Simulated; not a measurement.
## Data sheet: Pd (DFT)

Pd:
```
CELL_PARAMETERS angstrom
      0.00000     1.93741     1.93741
      1.93741     0.00000     1.93741
      1.93741     1.93741     0.00000
ATOMIC_POSITIONS crystal
  Pd 0.00000 0.00000 0.00000
```

Space group Fm-3m (No. 225), fcc (Cu type); conventional cell a = b = c = 3.875 Å, α = β = γ = 90.00°.

Method: the unnamed program at the PBEsol level (PAW). Geometry: relaxed at this level of theory. Other levels are named where they apply.

### Cell and energy

```
Item                  Result
---------------  -----------
Volume per atom     14.54 Å³
Density          12.15 g/cm³
```

### Electronic structure

```
Item                                                                       Result
------------------------------------  -------------------------------------------
Electronic character                                            metallic (no gap)
Density of states at the Fermi level  2.5 states/eV per atom (mean over ±0.08 eV)
Gap with spin–orbit coupling                                      none (metallic)
```

### Magnetism

```
Quantity                                          Result
--------------  ----------------------------------------
Magnetic order  non-magnetic (starting moments vanished)
```

### Mechanics

```
Quantity                                                                      Result
--------------------------------------------  --------------------------------------
Bulk modulus (Birch–Murnaghan fit)                                           205 GPa
Pressure derivative B′                                                           5.4
Elastic constants (relaxed ions, GPa)               C11 = 250, C12 = 183, C44 = 87.8
Mechanical stability                          stable (all eigenvalues of C positive)
Hill bulk and shear moduli                                          205 and 59.4 GPa
Young's modulus                                                              163 GPa
Poisson's ratio                                                                 0.37
Debye temperature from the elastic constants                                   304 K
```

Measured values beside these (the calculation is for a static lattice, so differences also hold thermal and zero-point effects unless the basis says static lattice):

| quantity | measured | PBEsol | basis and source |
|---|---|---|---|
| a (Å) | 3.876 | 3.875 | static lattice; 0 K; static lattice: zero-point anharmonic expansion removed; as given in Daniel Mejia-Rodriguez, S. B. Trickey, Physical review. B. (2018), arXiv:1807.09216 |
| B₀ (GPa) | 195 | 205 | static lattice; 0 K; zero-point energy and finite temperature contributions removed; as given in Vázquez-Parga, Fernández-Martínez, Viñes, J. Chem. Theory Comput. (2023), doi:10.1021/acs.jctc.3c00612 |
| C11 (GPa) | 234 | 250 | 0 K or low temperature; 0 K; extrapolated to 0 K; zero-point effects included; as given in Cristiano Malica, Andrea Dal Corso, Journal of Physics Condensed Matter (2021), arXiv:2109.00459 |
| C12 (GPa) | 176 | 183 | 0 K or low temperature; 0 K; extrapolated to 0 K; zero-point effects included; as given in Cristiano Malica, Andrea Dal Corso, Journal of Physics Condensed Matter (2021), arXiv:2109.00459 |
| C44 (GPa) | 71.2 | 87.8 | 0 K or low temperature; 0 K; extrapolated to 0 K; zero-point effects included; as given in Cristiano Malica, Andrea Dal Corso, Journal of Physics Condensed Matter (2021), arXiv:2109.00459 |

The PBEsol relaxation kept the symmetry of its start. The workflow began spin-polarised and lost its moments. The cell computed holds one magnetic atom, so no antiferromagnetic order was within reach. As this level gives no gap, shear constants depend on the k-mesh and smearing (Fermi–Dirac, 0.1 eV here). On the denser mesh and wider smearing of the elastic run this cell carries a stress of 0.4 GPa. Scalar-relativistic: spin–orbit coupling is off unless named, which matters more the heavier the elements.

Potentials: the earlier of the program's two PAW sets. The files were generated under PBE; for other functionals the program regenerates the frozen cores, and for LDA and PBEsol the local potential too.
